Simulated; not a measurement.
In r²SCAN (plane waves, PAW), Au in the fcc (Cu type) structure (Fm-3m) relaxes to a = 4.124 Å. Au has 12 nearest neighbours from 2.92 Å (cuboctahedral).

Electronic character: metallic (no gap).

Measured, for comparison: a (Å) 4.062 [static lattice; 0 K; as given in Daniel Mejia-Rodriguez, S. B. Trickey, Physical review. B. (2018), arXiv:1807.09216] against 4.124. The calculation is for a static lattice.

The r²SCAN relaxation kept the symmetry of its start. Spin–orbit coupling is left out wherever it is not named.

Potentials: the later of the program's two PAW sets.
